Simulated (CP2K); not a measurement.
# AlCl (aluminium monochloride) at PBE0/aug-cc-pVTZ

Aim: the energy change on altering one bond length of AlCl (aluminium monochloride) at PBE0/aug-cc-pVTZ, from 2 runs. 

The results are computed with CP2K 2026.2.

**What is known from experiment.**

For the free AlCl molecule, ultraviolet absorption in laser-ablated gas cooled by helium puts the A¹Π(v′=0) ← X¹Σ⁺(v=0) Q branch of Al³⁵Cl, a peak of overlapping lines, at 38237.4877 ± 0.0005 cm⁻¹ [1]. Laser-induced fluorescence in a cryogenic buffer-gas beam used the same Q transitions, at a nominal wavelength of 261.5 nm [2]. A Dunham fit to the absorption data, which cover only the 0–0 and 1–1 bands, gives a minimum-to-minimum energy Tₑ of 38253.22 ± 0.02 cm⁻¹ [1]. The Q-branch peak lies about 16 cm⁻¹ below this, chiefly because the zero-point energy is smaller in the A state.

For the A state, the fit gives harmonic frequencies ωₑ of 452.54 ± 0.05 cm⁻¹ (Al³⁵Cl) and 447.19 ± 0.05 cm⁻¹ (Al³⁷Cl) [1]; anharmonicity puts the fundamentals about 11 cm⁻¹ lower. The rotational constants Bₑ are 0.24535 ± 0.00002 and 0.23958 ± 0.00002 cm⁻¹, respectively [1]. The equilibrium bond length is reported as 2.1220 Å [1], but Bₑ implies a bond about 0.002 Å longer, so the third decimal is doubtful.

For the a³Π₁ state, two experimental Tₑ values quoted from earlier work are 24593.84 and 24855.46 cm⁻¹ [1]. Their difference is close to the zero-point energy of the triplet state, so the higher value may refer to its v=0 level, counted from the ground-state minimum, rather than to its own minimum. The same two experiments give a³Π₁–a³Π₀ splittings of 65.84 and 62.36 cm⁻¹, and a³Π₂–a³Π₁ splittings of 64.16 and 64.29 cm⁻¹ [1]; the spread is thus much larger for the lower interval.

Sources

[1] "Spectroscopy on the $A^1\Pi \leftarrow X^1\Sigma^+$ Transition of Buffer-Gas Cooled AlCl" (2021, arXiv:2105.01211)
[2] "Low Duty Cycle Pulsed UV Technique for Spectroscopy of Aluminum Monochloride" (2024, arXiv:2406.03483)

The runs below aren't set against these values.

## Step 1: The system as given

AlCl: 2 atoms, total charge 0, spin state singlet. SMILES: `[Al][Cl]`. Geometry: the measured bond length.

Bond lengths: Al1–Cl2 2.130 Å.

## Step 2: A single-point energy at PBE0/aug-cc-pVTZ

File mol.inp:

```
&GLOBAL
   PROJECT mol
   RUN_TYPE ENERGY
   PRINT_LEVEL MEDIUM
&END GLOBAL

&FORCE_EVAL
   METHOD QS
   &DFT
      BASIS_SET_FILE_NAME ./aug_cc_pvtz.basis
      POTENTIAL_FILE_NAME POTENTIAL
      &QS
         METHOD GAPW
         EPS_DEFAULT 1.0E-10
      &END QS
      &MGRID
         CUTOFF 280
         REL_CUTOFF 50
         NGRIDS 4
      &END MGRID
      ! cluster boundary conditions
      &POISSON
         PERIODIC NONE
         POISSON_SOLVER MULTIPOLE
      &END POISSON
      &SCF
         SCF_GUESS ATOMIC
         EPS_SCF 1.0E-07
         MAX_SCF 150
         ADDED_MOS 3
         &DIAGONALIZATION
            ALGORITHM STANDARD
         &END DIAGONALIZATION
         &MIXING
            METHOD DIRECT_P_MIXING
            ALPHA 0.4
         &END MIXING
      &END SCF
      &XC
         &XC_FUNCTIONAL
            &HYB_GGA_XC_PBEH
            &END HYB_GGA_XC_PBEH
         &END XC_FUNCTIONAL
         &HF
            FRACTION 0.25
            &SCREENING
               EPS_SCHWARZ 1.0E-10
            &END SCREENING
            &MEMORY
               MAX_MEMORY 1050
            &END MEMORY
         &END HF
      &END XC
      ! extra output
      &PRINT
         &MOMENTS
            PERIODIC F
            REFERENCE COM
            MAX_MOMENT 1
         &END MOMENTS
         &MO ON
            ENERGIES T
            OCCUPATION_NUMBERS T
            NDIGITS 6
            &EACH
               QS_SCF 0
            &END EACH
            ADD_LAST NUMERIC
         &END MO
         &LOWDIN ON
         &END LOWDIN
         &HIRSHFELD OFF
         &END HIRSHFELD
      &END PRINT
   &END DFT
   ! structure
   &SUBSYS
      ! box in angstrom
      &CELL
         ABC 8.6 8.6 10.7
         PERIODIC NONE
      &END CELL
      &COORD
         Al     0.000000     0.000000     0.000000
         Cl     0.000000     0.000000     2.130113
      &END COORD
      &TOPOLOGY
         &CENTER_COORDINATES
         &END CENTER_COORDINATES
      &END TOPOLOGY
      &KIND Al
         BASIS_SET aug-cc-pVTZ
         POTENTIAL ALL
         LEBEDEV_GRID 194
         RADIAL_GRID 100
      &END KIND
      &KIND Cl
         BASIS_SET aug-cc-pVTZ
         POTENTIAL ALL
         LEBEDEV_GRID 194
         RADIAL_GRID 100
      &END KIND
   &END SUBSYS
&END FORCE_EVAL
```

Run with:

```sh
$ OMP_NUM_THREADS=1 cp2k.psmp -i mol.inp > mol.out 2>&1
```

Standard output:

```text
CP2K| version string:                                       CP2K version 2026.2
[...]
 GLOBAL| Method name                                                        CP2K
[...]
 GLOBAL| Run type                                                         ENERGY
[...]
 DFT| Spin restricted Kohn-Sham (RKS) calculation                            RKS
 DFT| Multiplicity                                                             1
[...]
 DFT| Charge                                                                   0
[...]
 FUNCTIONAL| HYB_GGA_XC_PBEH:
[...]
 QS| Method:                                                                GAPW
[...]
 QS| Density cutoff [a.u.]:                                                140.0
[...]
 QS| Relative density cutoff [a.u.]:                                        25.0
[...]
                             - Atoms:                                          2
[...]
                             - Spherical basis functions:                    100
[...]
 Number of electrons:                                                         30
[...]
     1 P_Mix/Diag. 0.40E+00   34.3     0.80747999      -702.4579395463 -7.02E+02
[...]
    14 DIIS/Diag.  0.59E-07    1.3     0.00000003      -702.4459775837 -1.14E-13
  *** SCF run converged in    14 steps ***
[...]
  Overlap energy of the core charge distribution:               0.00000000207827
  Self energy of the core charge distribution:               -304.78469264067684
  Core Hamiltonian energy:                                   -398.65646304161328
  Hartree energy:                                              47.94011353089978
  Exchange-correlation energy:                                 -6.09102172715066
  Hartree-Fock Exchange energy:                               -11.41515651766964
[...]
                     Mulliken Population Analysis
 #  Atom  Element  Kind  Atomic population                           Net charge
       1     Al       1         12.747864                              0.252136
       2     Cl       2         17.252136                             -0.252136
 # Total charge                             30.000000                 -0.000000
[...]
  Dipole moment [Debye]
    X=  0.9319325E-09 Y=  0.9319381E-09 Z= -0.1474321E+01  Total=      1.4743209
 ENERGY| Total FORCE_EVAL ( QS ) energy [hartree]           -702.445977583722765
[...]
```

Wall time 53 s (1 thread of Arm Neoverse V1, shared host); peak memory 0.62 GiB.

## Step 3: The distorted shape at the same level

File molecule.inp:

```
&FORCE_EVAL
  METHOD QS
  &DFT
    BASIS_SET_FILE_NAME ./aug_cc_pvtz.basis
    POTENTIAL_FILE_NAME POTENTIAL
    ! Quickstep
    &QS
      METHOD GAPW
      EPS_DEFAULT 1.0E-10
    &END QS
    ! plane-wave cutoff in Ry
    &MGRID
      CUTOFF 280
      REL_CUTOFF 50
      NGRIDS 4
    &END MGRID
    &POISSON
      PERIODIC NONE
      POISSON_SOLVER MULTIPOLE
    &END POISSON
    &SCF
      SCF_GUESS ATOMIC
      EPS_SCF 1.0E-07
      MAX_SCF 150
      ADDED_MOS 3
      &DIAGONALIZATION
        ALGORITHM STANDARD
      &END DIAGONALIZATION
      &MIXING
        METHOD DIRECT_P_MIXING
        ALPHA 0.4
      &END MIXING
    &END SCF
    &XC
      &XC_FUNCTIONAL
        &HYB_GGA_XC_PBEH
        &END HYB_GGA_XC_PBEH
      &END XC_FUNCTIONAL
      ! exact exchange
      &HF
        FRACTION 0.25
        &SCREENING
          EPS_SCHWARZ 1.0E-10
        &END SCREENING
        &MEMORY
          MAX_MEMORY 1050
        &END MEMORY
      &END HF
    &END XC
    ! extra output
    &PRINT
      &MOMENTS
        PERIODIC F
        REFERENCE COM
        MAX_MOMENT 1
      &END MOMENTS
      &MO ON
        ENERGIES T
        OCCUPATION_NUMBERS T
        NDIGITS 6
        &EACH
          QS_SCF 0
        &END EACH
        ADD_LAST NUMERIC
      &END MO
      &LOWDIN ON
      &END LOWDIN
      &HIRSHFELD OFF
      &END HIRSHFELD
    &END PRINT
  &END DFT
  &SUBSYS
    &CELL
      ABC 8.6 8.6 11.8
      PERIODIC NONE
    &END CELL
    &COORD
      Al     0.000000     0.000000    -1.065087
      Cl     0.000000     0.000000     2.130113
    &END COORD
    &TOPOLOGY
      &CENTER_COORDINATES
      &END CENTER_COORDINATES
    &END TOPOLOGY
    &KIND Al
      BASIS_SET aug-cc-pVTZ
      POTENTIAL ALL
      LEBEDEV_GRID 194
      RADIAL_GRID 100
    &END KIND
    &KIND Cl
      BASIS_SET aug-cc-pVTZ
      POTENTIAL ALL
      LEBEDEV_GRID 194
      RADIAL_GRID 100
    &END KIND
  &END SUBSYS
&END FORCE_EVAL

&GLOBAL
  PROJECT_NAME molecule
  RUN_TYPE ENERGY
  PRINT_LEVEL MEDIUM
&END GLOBAL
```

Run with:

```sh
$ OMP_NUM_THREADS=1 cp2k.psmp -i molecule.inp > molecule.out 2>&1
```

Standard output:

```text
CP2K| version string:                                       CP2K version 2026.2
[...]
 GLOBAL| Method name                                                        CP2K
[...]
 GLOBAL| Run type                                                         ENERGY
[...]
 DFT| Spin restricted Kohn-Sham (RKS) calculation                            RKS
 DFT| Multiplicity                                                             1
[...]
 DFT| Charge                                                                   0
[...]
 FUNCTIONAL| HYB_GGA_XC_PBEH:
[...]
 QS| Method:                                                                GAPW
[...]
 QS| Density cutoff [a.u.]:                                                140.0
[...]
 QS| Relative density cutoff [a.u.]:                                        25.0
[...]
                             - Atoms:                                          2
[...]
                             - Spherical basis functions:                    100
[...]
 Number of electrons:                                                         30
[...]
     1 P_Mix/Diag. 0.40E+00   31.0     0.40808051      -702.1967183841 -7.02E+02
[...]
    17 DIIS/Diag.  0.18E-07    1.4     3.8240E-09      -702.3714038747  6.82E-13
  *** SCF run converged in    17 steps ***
[...]
  Overlap energy of the core charge distribution:               0.00000000000000
  Self energy of the core charge distribution:               -304.78469264067684
  Core Hamiltonian energy:                                   -398.85269868717978
  Hartree energy:                                              48.17114324084375
  Exchange-correlation energy:                                 -6.02737328311708
  Hartree-Fock Exchange energy:                               -11.38812043264950
[...]
                     Mulliken Population Analysis
 #  Atom  Element  Kind  Atomic population                           Net charge
       1     Al       1         12.342858                              0.657142
       2     Cl       2         17.657142                             -0.657142
 # Total charge                             30.000000                 -0.000000
[...]
  Dipole moment [Debye]
    X=  0.9192010E-09 Y=  0.9192124E-09 Z= -0.8583164E+01  Total=      8.5831637
 ENERGY| Total FORCE_EVAL ( QS ) energy [hartree]           -702.371403874717771
[...]
```

Run time: 55 s. Hardware: 1 thread of Arm Neoverse V1, shared host; peak memory 0.65 GiB.

## Step 4: Results

At PBE0/aug-cc-pVTZ:

| quantity | value |
| --- | --- |
| first shape: total energy | -702.44598 Eh |
| first shape: dipole moment | 1.47 D |
| first shape: HOMO energy | -6.91 eV |
| first shape: LUMO energy | -1.61 eV |
| first shape: HOMO–LUMO gap | 5.30 eV |
| distorted shape: total energy | -702.37140 Eh |
| distorted shape: dipole moment | 8.58 D |
| distorted shape: HOMO energy | -6.63 eV |
| distorted shape: LUMO energy | -3.08 eV |
| distorted shape: HOMO–LUMO gap | 3.55 eV |
| energy change with the Al1–Cl2 bond stretched from 2.130 to 3.195 Å | 2.029 eV |

What this shows: With the Al1–Cl2 bond stretched from 2.130 to 3.195 Å the energy rises by 2.03 eV (47 kcal/mol). The first shape isn't relaxed at this level, so the change isn't measured from a minimum.
